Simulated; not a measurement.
**BNH3 (doublet): PBE, BLYP, r2SCAN, B97M-V, PBE0, B3LYP, wB97M-V, B2PLYP over vertical spin and charge gaps, def2-QZVPP**

Aim: run BNH3 (doublet) with these functionals over vertical spin and charge gaps, and hold them against the top wave-function level at the same points.

Program: an electronic-structure code, Gaussian basis. Level of theory: def2-QZVPP, all electrons in the functionals, frozen cores in the correlation of double hybrids and RPA. These are calculated values, not measurements.

The runs, in order: PBE, BLYP, r2SCAN, B97M-V, PBE0, B3LYP, wB97M-V, B2PLYP, at charge 0, doublet; charge 0, quartet; charge 1, singlet; charge 1, triplet.

2 further runs of the same task are left out: 2 set aside as unsound or not needed.

### Step 1. The system

The geometry is a PBE0/def2-TZVP stationary point (not a proven minimum).

5 atoms, charge 0, spin multiplicity 2.

Atoms are counted from 1 here; the program's logs count them from 0.

Bond lengths: B1–N2 1.329 Å, B1–H3 1.210 Å, B1–H4 1.203 Å, N2–H5 0.999 Å. Angles: N2–B1–H3 118.6°, N2–B1–H4 121.4°, H3–B1–H4 120.0°, B1–N2–H5 163.5°.

No dispersion term is added; B97M-V, wB97M-V hold VV10 nonlocal correlation. B3LYP takes the VWN-RPA correlation.

The geometry shown and the zero of energy belong to the point charge 0, doublet. The yardstick, UCCSD(T), and other wave-function levels (R restricted, U unrestricted, valence and pair active spaces) come from earlier runs.

### Step 2. PBE, charge 0, doublet

Contents of in.yaml:

```yaml
crystal:
  periodic: [false, false, false]
  atoms:
    - {symbol: B, position_ang: [0.000000, 0.024631, 0.707241]}
    - {symbol: N, position_ang: [0.000000, -0.043245, -0.619792]}
    - {symbol: H, position_ang: [0.000000, 1.115161, 1.232352]}
    - {symbol: H, position_ang: [0.000000, -0.969115, 1.385961]}
    - {symbol: H, position_ang: [0.000000, 0.190722, -1.591212]}
basis:
  gaussian: {orbitals: "def2-QZVPP.json"}
magnetization: {spin_polarized: true, initial_magnetization: 1}
hamiltonian: {xc: {name: PBE}}
output: {orbitals: {seedname: orbitals}}
```

Launch:

```console
$ dft run in.yaml --threads 1 --pin off --events-out ev --progress --plain --max-ram 2393MiB
```

The log of the run, cut to the lines that bear on the results:

```text
Functional definition: PBE
  name "PBE"
  cite "Perdew, Burke & Ernzerhof, Phys. Rev. Lett. 77, 3865 (1996) doi:10.1103/PhysRevLett.77.3865"
  parent pbe
[...]
562 factors; their error is unknown
[...]
mean field -2211.60612065 eV, -81.2750258533 hartree, gradient 1.4e-5 eV, S^2 0.755346; 0 other end points of the search recorded, 0 dependent functions left out
reference -2211.60616116 eV, -81.2750273421 hartree; 8, 7 occupied and 196, 197 virtual orbitals, 562 factors
Total energy: -2211.60616116 eV, -81.2750273421 hartree
```

It took 3.2 s on 1 thread of Arm Neoverse V2, shared host; peak memory 0.27 GiB.

From the report: ⟨S²⟩ of the determinant 0.755 (pure doublet: 0.75).

### Step 3. PBE, charge 0, quartet

Edit in.yaml of step 2 so:

```diff
@@ -10,3 +10,3 @@
   gaussian: {orbitals: "def2-QZVPP.json"}
-magnetization: {spin_polarized: true, initial_magnetization: 1}
+magnetization: {spin_polarized: true, initial_magnetization: 3}
 hamiltonian: {xc: {name: PBE}}
```

The command is unchanged.

The log of the run, cut to the lines that bear on the results:

```text
Functional definition: PBE
  name "PBE"
  cite "Perdew, Burke & Ernzerhof, Phys. Rev. Lett. 77, 3865 (1996) doi:10.1103/PhysRevLett.77.3865"
  parent pbe
[...]
562 factors; their error is unknown
[...]
mean field -2205.93943467 eV, -81.0667789846 hartree, gradient 5.1e-5 eV, S^2 3.756990; 3 other end points of the search recorded, 0 dependent functions left out
reference -2205.93948452 eV, -81.0667808168 hartree; 9, 6 occupied and 195, 198 virtual orbitals, 562 factors
Total energy: -2205.93948452 eV, -81.0667808168 hartree
```

Run time: 6.5 s. Hardware: 1 thread of Arm Neoverse V2, shared host; peak memory 0.29 GiB.

From the report: ⟨S²⟩ of the determinant 3.757 (pure quartet: 3.75).

From charge 0, doublet: +130.7 kcal/mol.

### Step 4. PBE, charge 1, singlet

Edit in.yaml of step 3 so:

```diff
@@ -10,3 +10,4 @@
   gaussian: {orbitals: "def2-QZVPP.json"}
-magnetization: {spin_polarized: true, initial_magnetization: 3}
+total_charge: 1
+magnetization: {spin_polarized: true, initial_magnetization: 0}
 hamiltonian: {xc: {name: PBE}}
```

Launched as before.

The log of the run, cut to the lines that bear on the results:

```text
Functional definition: PBE
  name "PBE"
  cite "Perdew, Burke & Ernzerhof, Phys. Rev. Lett. 77, 3865 (1996) doi:10.1103/PhysRevLett.77.3865"
  parent pbe
[...]
562 factors; their error is unknown
[...]
mean field -2201.32645099 eV, -80.8972549614 hartree, gradient 8.2e-6 eV, S^2 0.000000; 5 other end points of the search recorded, 0 dependent functions left out
reference -2201.32648322 eV, -80.8972561457 hartree; 7, 7 occupied and 197, 197 virtual orbitals, 562 factors
Total energy: -2201.32648322 eV, -80.8972561457 hartree
```

It took 10 s on 1 thread of Arm Neoverse V2, shared host; peak memory 0.34 GiB.

From the report: ⟨S²⟩ of the determinant 0.000 (pure singlet: 0.00).

From charge 0, doublet: +237.1 kcal/mol.

### Step 5. PBE, charge 1, triplet

Edit in.yaml of step 4 so:

```diff
@@ -11,3 +11,3 @@
 total_charge: 1
-magnetization: {spin_polarized: true, initial_magnetization: 0}
+magnetization: {spin_polarized: true, initial_magnetization: 2}
 hamiltonian: {xc: {name: PBE}}
```

The command is unchanged.

The log of the run, cut to the lines that bear on the results:

```text
Functional definition: PBE
  name "PBE"
  cite "Perdew, Burke & Ernzerhof, Phys. Rev. Lett. 77, 3865 (1996) doi:10.1103/PhysRevLett.77.3865"
  parent pbe
[...]
562 factors; their error is unknown
[...]
mean field -2200.37260122 eV, -80.8622016286 hartree, gradient 1.1e-5 eV, S^2 2.006005; 4 other end points of the search recorded, 0 dependent functions left out
reference -2200.37263401 eV, -80.8622028337 hartree; 8, 6 occupied and 196, 198 virtual orbitals, 562 factors
Total energy: -2200.37263401 eV, -80.8622028337 hartree
```

It took 8 s on 1 thread of Arm Neoverse V2, shared host; peak memory 0.29 GiB.

From the report: ⟨S²⟩ of the determinant 2.006 (pure triplet: 2.00).

From charge 0, doublet: +259.1 kcal/mol.

### Step 6. BLYP, charge 0, doublet

Edit in.yaml of step 5 so:

```diff
@@ -10,5 +10,3 @@
   gaussian: {orbitals: "def2-QZVPP.json"}
-total_charge: 1
-magnetization: {spin_polarized: true, initial_magnetization: 2}
-hamiltonian: {xc: {name: PBE}}
-output: {orbitals: {seedname: orbitals}}
+magnetization: {spin_polarized: true, initial_magnetization: 1}
+hamiltonian: {xc: {name: BLYP}}
```

Launched as before.

The log of the run, cut to the lines that bear on the results:

```text
Functional definition: BLYP
  name "BLYP"
  cite "Becke, Phys. Rev. A 38, 3098 (1988) doi:10.1103/PhysRevA.38.3098"
  cite "Lee, Yang & Parr, Phys. Rev. B 37, 785 (1988) doi:10.1103/PhysRevB.37.785"
[...]
562 factors; their error is unknown
[...]
mean field -2213.99482466 eV, -81.3628091067 hartree, gradient 3.1e-5 eV, S^2 0.755011; 0 other end points of the search recorded, 0 dependent functions left out
reference -2213.99511998 eV, -81.3628199593 hartree; 8, 7 occupied and 196, 197 virtual orbitals, 562 factors
Total energy: -2213.99511998 eV, -81.3628199593 hartree
```

It took 3.5 s on 1 thread of Arm Neoverse V2, shared host; peak memory 0.27 GiB.

From the report: ⟨S²⟩ of the determinant 0.755 (pure doublet: 0.75).

### Step 7. BLYP, charge 0, quartet

Edit in.yaml of step 6 so:

```diff
@@ -10,3 +10,3 @@
   gaussian: {orbitals: "def2-QZVPP.json"}
-magnetization: {spin_polarized: true, initial_magnetization: 1}
+magnetization: {spin_polarized: true, initial_magnetization: 3}
 hamiltonian: {xc: {name: BLYP}}
```

The command is unchanged.

The log of the run, cut to the lines that bear on the results:

```text
Functional definition: BLYP
  name "BLYP"
  cite "Becke, Phys. Rev. A 38, 3098 (1988) doi:10.1103/PhysRevA.38.3098"
  cite "Lee, Yang & Parr, Phys. Rev. B 37, 785 (1988) doi:10.1103/PhysRevB.37.785"
[...]
562 factors; their error is unknown
[...]
mean field -2208.18479575 eV, -81.1492944823 hartree, gradient 2.1e-5 eV, S^2 3.756685; 6 other end points of the search recorded, 0 dependent functions left out
reference -2208.18511205 eV, -81.1493061064 hartree; 9, 6 occupied and 195, 198 virtual orbitals, 562 factors
Total energy: -2208.18511205 eV, -81.1493061064 hartree
```

Run time: 11 s. Hardware: 1 thread of Arm Neoverse V2, shared host; peak memory 0.29 GiB.

From the report: ⟨S²⟩ of the determinant 3.757 (pure quartet: 3.75).

From charge 0, doublet: +134.0 kcal/mol.

### Step 8. BLYP, charge 1, singlet

Edit in.yaml of step 7 so:

```diff
@@ -10,3 +10,4 @@
   gaussian: {orbitals: "def2-QZVPP.json"}
-magnetization: {spin_polarized: true, initial_magnetization: 3}
+total_charge: 1
+magnetization: {spin_polarized: true, initial_magnetization: 0}
 hamiltonian: {xc: {name: BLYP}}
```

Same command.

The log of the run, cut to the lines that bear on the results:

```text
Functional definition: BLYP
  name "BLYP"
  cite "Becke, Phys. Rev. A 38, 3098 (1988) doi:10.1103/PhysRevA.38.3098"
  cite "Lee, Yang & Parr, Phys. Rev. B 37, 785 (1988) doi:10.1103/PhysRevB.37.785"
[...]
562 factors; their error is unknown
[...]
mean field -2203.81213539 eV, -80.9886021779 hartree, gradient 8.8e-6 eV, S^2 0.000000; 5 other end points of the search recorded, 0 dependent functions left out
reference -2203.81238824 eV, -80.9886114703 hartree; 7, 7 occupied and 197, 197 virtual orbitals, 562 factors
Total energy: -2203.81238824 eV, -80.9886114703 hartree
```

Run time: 11 s. Hardware: 1 thread of Arm Neoverse V2, shared host; peak memory 0.34 GiB.

From the report: ⟨S²⟩ of the determinant 0.000 (pure singlet: 0.00).

From charge 0, doublet: +234.8 kcal/mol.

### Step 9. BLYP, charge 1, triplet

Edit in.yaml of step 8 so:

```diff
@@ -11,3 +11,3 @@
 total_charge: 1
-magnetization: {spin_polarized: true, initial_magnetization: 0}
+magnetization: {spin_polarized: true, initial_magnetization: 2}
 hamiltonian: {xc: {name: BLYP}}
```

Launched as before.

The log of the run, cut to the lines that bear on the results:

```text
Functional definition: BLYP
  name "BLYP"
  cite "Becke, Phys. Rev. A 38, 3098 (1988) doi:10.1103/PhysRevA.38.3098"
  cite "Lee, Yang & Parr, Phys. Rev. B 37, 785 (1988) doi:10.1103/PhysRevB.37.785"
[...]
562 factors; their error is unknown
[...]
mean field -2202.85211378 eV, -80.9533220346 hartree, gradient 7.3e-6 eV, S^2 2.006053; 4 other end points of the search recorded, 0 dependent functions left out
reference -2202.85236558 eV, -80.9533312880 hartree; 8, 6 occupied and 196, 198 virtual orbitals, 562 factors
Total energy: -2202.85236558 eV, -80.9533312880 hartree
```

Wall time 9 s (1 thread of Arm Neoverse V2, shared host); peak memory 0.29 GiB.

From the report: ⟨S²⟩ of the determinant 2.006 (pure triplet: 2.00).

From charge 0, doublet: +257.0 kcal/mol.

### Step 10. r2SCAN, charge 0, doublet

Edit in.yaml of step 9 so:

```diff
@@ -10,4 +10,3 @@
   gaussian: {orbitals: "def2-QZVPP.json"}
-total_charge: 1
-magnetization: {spin_polarized: true, initial_magnetization: 2}
-hamiltonian: {xc: {name: BLYP}}
+magnetization: {spin_polarized: true, initial_magnetization: 1}
+hamiltonian: {xc: {name: r2SCAN}}
```

The command is unchanged.

The log of the run, cut to the lines that bear on the results:

```text
Functional definition: r2SCAN
  name "r2SCAN"
  cite "Furness, Kaplan, Ning, Perdew & Sun, J. Phys. Chem. Lett. 11, 8208 (2020) doi:10.1021/acs.jpclett.0c02405"
  cite "Furness, Kaplan, Ning, Perdew & Sun, J. Phys. Chem. Lett. 11, 9248 (2020) doi:10.1021/acs.jpclett.0c03077"
  parent r2scan
[...]
562 factors; their error is unknown
[...]
mean field -2213.35593006 eV, -81.3393301633 hartree, gradient 5.5e-5 eV, S^2 0.761042; 0 other end points of the search recorded, 0 dependent functions left out
reference -2213.35594512 eV, -81.3393307167 hartree; 8, 7 occupied and 196, 197 virtual orbitals, 562 factors
Total energy: -2213.35594512 eV, -81.3393307167 hartree
```

Wall time 5.5 s (1 thread of Arm Neoverse V2, shared host); peak memory 0.31 GiB.

From the report: ⟨S²⟩ of the determinant 0.761 (pure doublet: 0.75).

### Step 11. r2SCAN, charge 0, quartet

Edit in.yaml of step 10 so:

```diff
@@ -10,3 +10,3 @@
   gaussian: {orbitals: "def2-QZVPP.json"}
-magnetization: {spin_polarized: true, initial_magnetization: 1}
+magnetization: {spin_polarized: true, initial_magnetization: 3}
 hamiltonian: {xc: {name: r2SCAN}}
```

Same command.

The log of the run, cut to the lines that bear on the results:

```text
Functional definition: r2SCAN
  name "r2SCAN"
  cite "Furness, Kaplan, Ning, Perdew & Sun, J. Phys. Chem. Lett. 11, 8208 (2020) doi:10.1021/acs.jpclett.0c02405"
  cite "Furness, Kaplan, Ning, Perdew & Sun, J. Phys. Chem. Lett. 11, 9248 (2020) doi:10.1021/acs.jpclett.0c03077"
  parent r2scan
[...]
562 factors; their error is unknown
[...]
mean field -2207.81855000 eV, -81.1358351993 hartree, gradient 4.6e-5 eV, S^2 3.765649; 0 other end points of the search recorded, 0 dependent functions left out
reference -2207.81857031 eV, -81.1358359456 hartree; 9, 6 occupied and 195, 198 virtual orbitals, 562 factors
Total energy: -2207.81857031 eV, -81.1358359456 hartree
```

Wall time 6.5 s (1 thread of Arm Neoverse V2, shared host); peak memory 0.31 GiB.

From the report: ⟨S²⟩ of the determinant 3.766 (pure quartet: 3.75).

From charge 0, doublet: +127.7 kcal/mol.

### Step 12. r2SCAN, charge 1, singlet

Edit in.yaml of step 11 so:

```diff
@@ -10,3 +10,4 @@
   gaussian: {orbitals: "def2-QZVPP.json"}
-magnetization: {spin_polarized: true, initial_magnetization: 3}
+total_charge: 1
+magnetization: {spin_polarized: true, initial_magnetization: 0}
 hamiltonian: {xc: {name: r2SCAN}}
```

Launched as before.

The log of the run, cut to the lines that bear on the results:

```text
Functional definition: r2SCAN
  name "r2SCAN"
  cite "Furness, Kaplan, Ning, Perdew & Sun, J. Phys. Chem. Lett. 11, 8208 (2020) doi:10.1021/acs.jpclett.0c02405"
  cite "Furness, Kaplan, Ning, Perdew & Sun, J. Phys. Chem. Lett. 11, 9248 (2020) doi:10.1021/acs.jpclett.0c03077"
  parent r2scan
[...]
562 factors; their error is unknown
[...]
mean field -2202.84192861 eV, -80.9529477365 hartree, gradient 3.7e-5 eV, S^2 0.354347; 5 other end points of the search recorded, 0 dependent functions left out
reference -2202.84193933 eV, -80.9529481306 hartree; 7, 7 occupied and 197, 197 virtual orbitals, 562 factors
Total energy: -2202.84193933 eV, -80.9529481306 hartree
```

It took 19 s on 1 thread of Arm Neoverse V2, shared host; peak memory 0.38 GiB.

From the report: ⟨S²⟩ of the determinant 0.354 (pure singlet: 0.00).

From charge 0, doublet: +242.5 kcal/mol.

### Step 13. r2SCAN, charge 1, triplet

Edit in.yaml of step 12 so:

```diff
@@ -11,3 +11,3 @@
 total_charge: 1
-magnetization: {spin_polarized: true, initial_magnetization: 0}
+magnetization: {spin_polarized: true, initial_magnetization: 2}
 hamiltonian: {xc: {name: r2SCAN}}
```

Launched as before.

The log of the run, cut to the lines that bear on the results:

```text
Functional definition: r2SCAN
  name "r2SCAN"
  cite "Furness, Kaplan, Ning, Perdew & Sun, J. Phys. Chem. Lett. 11, 8208 (2020) doi:10.1021/acs.jpclett.0c02405"
  cite "Furness, Kaplan, Ning, Perdew & Sun, J. Phys. Chem. Lett. 11, 9248 (2020) doi:10.1021/acs.jpclett.0c03077"
  parent r2scan
[...]
562 factors; their error is unknown
[...]
mean field -2202.25321939 eV, -80.9313130717 hartree, gradient 3.7e-5 eV, S^2 2.013367; 3 other end points of the search recorded, 0 dependent functions left out
reference -2202.25323079 eV, -80.9313134908 hartree; 8, 6 occupied and 196, 198 virtual orbitals, 562 factors
Total energy: -2202.25323079 eV, -80.9313134908 hartree
```

Run time: 13 s. Hardware: 1 thread of Arm Neoverse V2, shared host; peak memory 0.33 GiB.

From the report: ⟨S²⟩ of the determinant 2.013 (pure triplet: 2.00).

From charge 0, doublet: +256.0 kcal/mol.

(Continued in part 2 of 3.)
